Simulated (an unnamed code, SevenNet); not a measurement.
# Lattice parameter a of antiferromagnetic bcc Cr: levels of theory against measurement

Reference value: 2.877 Å (measured, corrected for temperature and zero-point phonon effects; as tabulated in Levämäki et al. (2014), arXiv:1402.3671).

| level (code) | value (Å) |
|---|---|
| SevenNet-l3i5 | 2.853 |
| LDA (unnamed code) | 2.789 |
| PBE (unnamed code) | 2.866 |
| PBEsol (unnamed code) | 2.815 |
| PBE-D3(BJ) (unnamed code) | … |
| rVV10 (unnamed code) | 2.871 |
| r²SCAN (unnamed code) | … |
| r²SCAN+rVV10 (unnamed code) | 2.945 |
| HSE06-D3(BJ) (unnamed code) | … |
| LC-ωPBE (unnamed code) | 3.005 |
| r²SCANh (unnamed code) | 3.021 |

**Question.** Complete the blanks.

**Answer.** 
- PBE-D3(BJ) (unnamed code), value (Å): 2.832
- r²SCAN (unnamed code), value (Å): 2.961
- HSE06-D3(BJ) (unnamed code), value (Å): 2.993

Errors against the reference: SevenNet-l3i5 -0.83 %, LDA -3.06 %, PBE -0.38 %, PBEsol -2.16 %, PBE-D3(BJ) -1.56 %, rVV10 -0.21 %, r²SCAN +2.92 %, r²SCAN+rVV10 +2.36 %, HSE06-D3(BJ) +4.03 %, LC-ωPBE +4.45 %, r²SCANh +5.01 %.

Once the reference is moved by up to 0.30 % (a margin picked here for doubts on the reference and the settings) and values within 0.10 % count as equal, the nearest can be rVV10 (-0.21 %) or PBE (-0.38 %). Among them r²SCANh (+5.01 %) misses by most.

Spin-polarised runs: PBE (opposed moments), PBE-D3(BJ) (opposed moments), rVV10 (opposed moments), r²SCAN (opposed moments), r²SCAN+rVV10 (opposed moments), HSE06-D3(BJ) (opposed moments), LC-ωPBE (opposed moments), r²SCANh (opposed moments). The crystal itself was run without spin with LDA, PBEsol; a magnetic state was not tried in these runs. PBE, PBE-D3(BJ), rVV10, r²SCAN, r²SCAN+rVV10, HSE06-D3(BJ), LC-ωPBE, r²SCANh: the commensurate order stands in for chromium's spin-density wave, and the size of the moments varies much between levels. HSE06-D3(BJ), LC-ωPBE, r²SCANh: the cell's volume is over a tenth larger than the measured one. With LC-ωPBE the moments reach about 3 μB per atom and a gap of 3.8 eV opens, though chromium is a metal. Cutoffs and k meshes differ between the levels. The unnamed code's density-functional and Hartree–Fock values are scalar-relativistic unless marked +SOC, with PAW data made under PBE.

Machine-learned potentials (SevenNet-l3i5) are trained on DFT data: a solid inside that data is no test of them.

Differences are worked out from the printed values.
